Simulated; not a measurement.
System: bcc Mo. Method: PBEsol (plane waves, PAW).

A perfect cell of 2 atoms has -9794.9443 eV. A cell of 54 sites with one atom taken out, atoms relaxed at the host's volume, has -259562.9948 eV. Energies are extrapolated to zero smearing.

Defect cell: Settings: plane-wave cutoff 500 eV, 4×4×4 k mesh, Fermi–Dirac smearing 0.1 eV, cell of 54 sites, scalar-relativistic PAW data made under PBE.

Perfect cell: Settings: plane-wave cutoff 500 eV, 12×12×12 k mesh, Fermi–Dirac smearing 0.1 eV, scalar-relativistic PAW data made under PBE.

Problem. Work out the vacancy formation energy, and the share of vacant sites at 2300 K if the formation entropy is left out.

Solution. E_f = E(53) − 53 × E_bulk per atom = -259562.9948 − 53 × (-9794.9443/2) = 3.03 eV. With k_B T = 0.19820 eV, exp(−3.03/0.19820) = 2e-07. Before relaxation the value is 3.10 eV.

Measured, for comparison: vacancy formation energy 3.12 ± 0.1 eV (midpoint of the printed range, monovacancy, our sources range from 3.12 to 3.60; as tabulated in Byggmästar et al. (2020), arXiv:2006.14365).

The cell is finite, so the vacancy feels its images.

Note: energies are extrapolated to zero smearing, and mesh and cell size move such values by some hundredths of an eV or more.
